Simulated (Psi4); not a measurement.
**C2H2O (ethenone): mPW1K/aug-cc-pV(T+d)Z (density fitting)**

Aim: the vertical electron affinity of C2H2O (ethenone) at mPW1K/aug-cc-pV(T+d)Z (density fitting), from 2 runs. 

The results are computed with Psi4 1.11.

**What was measured.**

NIST CCCBDB quotes, for the gas: dipole moment 1.42 D.

How close the calculation comes is told below.

## Step 1: Starting point

C2H2O has 5 atoms, charge 0, and is taken as a singlet. SMILES: `C=C=O`. The coordinates come from a PBE0-D4/def2-TZVP relaxation.

Bond lengths: C1–C2 1.307 Å, C2–O3 1.156 Å, C1–H4 1.080 Å, C1–H5 1.080 Å. Angles: C1–C2–O3 180.0°, C2–C1–H4 119.5°, C2–C1–H5 119.5°, H4–C1–H5 121.1°.

## Step 2: A single-point energy at mPW1K/aug-cc-pV(T+d)Z (density fitting)

File c2h2o.xyz:

```xyz
5
C2H2O
C     -0.361800     0.279000    -0.270700
C      0.535300    -0.429800     0.362500
O      1.329000    -1.057000     0.922700
H     -1.204100    -0.217300    -0.729100
H     -0.248500     1.351400    -0.326800
```

File run_ase.py:

```python
import numpy as np
from ase.calculators.psi4 import Psi4
from ase.io import read

mol = read('c2h2o.xyz')
calc = Psi4(atoms=mol, method='mpw1k', basis='aug-cc-pV(T+d)Z', memory='1600MB', num_threads=1, charge=0, multiplicity=1, label='psi4-calc')
calc.psi4.set_options({'scf_type': 'disk_df'})
mol.calc = calc

print(f'energy: {mol.get_potential_energy():.6f} eV')
```

Started as:

```
$ python run_ase.py
```

psi4-calc.dat:

```text
[...]
  Running in c1 symmetry.
[...]
  Nuclear repulsion =   58.789494011643441
[...]
  Multiplicity = 1
[...]
  Nalpha       = 11
  Nbeta        = 11
[...]
    Number of basis functions: 184
[...]
   @DF-RKS iter   1:  -152.43731517391896   -5.21005e-01   3.36573e-03 DIIS/ADIIS
[...]
   @DF-RKS iter   8:  -152.60100180827860   -7.29607e-08   2.56353e-07 DIIS
[...]
    Orbital Energies [Eh]
    ---------------------
    Doubly Occupied:
       1A    -19.615526     2A    -10.612119     3A    -10.487648
       4A     -1.243263     5A     -0.875181     6A     -0.619781
       7A     -0.560058     8A     -0.554098     9A     -0.526613
      10A     -0.467736    11A     -0.296642
[...]
  @DF-RKS Final Energy:  -152.60100180827860
   => Energetics <=
    Nuclear Repulsion Energy =             58.7894940116434412
    One-Electron Energy =                -322.6030415330128562
    Two-Electron Energy =                 123.0470997584517647
    DFT Exchange-Correlation Energy =     -11.8345540453609654
    Empirical Dispersion Energy =           0.0000000000000000
    VV10 Nonlocal Energy =                  0.0000000000000000
    Total Energy =                       -152.6010018082785962
[...]
 Multipole Moments:
 ------------------------------------------------------------------------------------
     Multipole            Electronic (a.u.)      Nuclear  (a.u.)        Total (a.u.)
 ------------------------------------------------------------------------------------
 L = 1.  Multiply by 2.5417464519 to convert [e a0] to [Debye]
 Dipole X            :          1.9091880           -2.3341817           -0.4249937
 Dipole Y            :         -1.5085705            1.8444125            0.3358420
 Dipole Z            :          1.3475346           -1.6474784           -0.2999438
 Magnitude           :                                                    0.6191735
[...]
```

On the terminal:

```text
energy: -4152.484768 eV
```

Wall time 9.3 s (1 thread of Intel Xeon Platinum 8488C (Sapphire Rapids), shared host); peak memory 0.84 GiB.

## Step 3: The doublet anion

c2h2o.xyz is that of step 2.

File run.py:

```python
import numpy as np
from ase.calculators.psi4 import Psi4
from ase.io import read

mol = read('c2h2o.xyz')
calc = Psi4(atoms=mol, method='mpw1k', basis='aug-cc-pV(T+d)Z', memory='1600MB', num_threads=1, charge=-1, multiplicity=2, label='calc', reference='uks')
calc.psi4.set_options({'scf_type': 'disk_df'})
mol.calc = calc

print(f'energy: {mol.get_potential_energy():.6f} eV')
```

Started as:

```
$ python run.py
```

calc.dat:

```text
[...]
  Running in c1 symmetry.
[...]
  Nuclear repulsion =   58.789494011643441
[...]
  Multiplicity = 2
[...]
  Nalpha       = 12
  Nbeta        = 11
[...]
    Number of basis functions: 184
[...]
   @DF-UKS iter   1:  -152.24402660170324   -3.27716e-01   4.29590e-03 DIIS/ADIIS
[...]
   @DF-UKS iter  15:  -152.57537087025173   -1.70239e-07   3.71922e-07 DIIS
[...]
   @S^2 Observed:                7.502934396E-01
[...]
    Orbital Energies [Eh]
    ---------------------
    Alpha Occupied:
       1A    -19.487735     2A    -10.478292     3A    -10.358049
       4A     -1.117694     5A     -0.745316     6A     -0.495590
       7A     -0.431950     8A     -0.428973     9A     -0.402152
      10A     -0.341955    11A     -0.169381    12A      0.046125
    Alpha Virtual:
      13A      0.075173    14A      0.109963    15A      0.115751
      16A      0.152210    17A      0.153824    18A      0.165423
      19A      0.170813    20A      0.181850    21A      0.206041
      22A      0.217810    23A      0.237180    24A      0.258672
      25A      0.268432    26A      0.273419    27A      0.285351
[...]
  @DF-UKS Final Energy:  -152.57537087025173
   => Energetics <=
    Nuclear Repulsion Energy =             58.7894940116434412
    One-Electron Energy =                -325.3756642731124202
    Two-Electron Energy =                 125.9049660904676387
    DFT Exchange-Correlation Energy =     -11.8941666992504036
    Empirical Dispersion Energy =           0.0000000000000000
    VV10 Nonlocal Energy =                  0.0000000000000000
    Total Energy =                       -152.5753708702517315
[...]
 Multipole Moments:
 ------------------------------------------------------------------------------------
     Multipole            Electronic (a.u.)      Nuclear  (a.u.)        Total (a.u.)
 ------------------------------------------------------------------------------------
 L = 1.  Multiply by 2.5417464519 to convert [e a0] to [Debye]
 Dipole X            :          4.7461841           -2.3341817            2.4120024
 Dipole Y            :         -3.7297562            1.8444125           -1.8853437
 Dipole Z            :          3.3474110           -1.6474784            1.6999326
 Magnitude           :                                                    3.5017206
[...]
```

Standard output:

```text
energy: -4151.787315 eV
```

Run time: 23 s. Hardware: 1 thread of Intel Xeon Platinum 8488C (Sapphire Rapids), shared host; peak memory 0.84 GiB.

## Step 4: Results

At mPW1K/aug-cc-pV(T+d)Z (density fitting):

| quantity | value |
| --- | --- |
| singlet C2H2O: total energy | -152.60100 Eh |
| singlet C2H2O: dipole moment | 1.57 D |
| singlet C2H2O: HOMO energy | -8.07 eV |
| singlet C2H2O: LUMO energy | -0.17 eV |
| singlet C2H2O: HOMO–LUMO gap | 7.90 eV |
| doublet anion: total energy | -152.57537 Eh |
| doublet anion: HOMO energy (highest over α and β) | 1.26 eV |
| doublet anion: LUMO energy (lowest over α and β) | 2.05 eV |
| doublet anion: ⟨S²⟩ | 0.750 |
| vertical electron affinity (to the doublet anion) | -0.697 eV |

**Reading.** The anion lies 0.70 eV (67.3 kJ/mol) above the neutral: the electron isn't bound at this level, and such a value depends on the basis. At mPW1K/aug-cc-pV(T+d)Z: The measured dipole moment is 1.42 D (NIST CCCBDB); the computed value is 0.15 D (11 %) too high. The HOMO (doublet anion) lies at positive energy, 1.26 eV; only total energies tell whether the electron is bound.
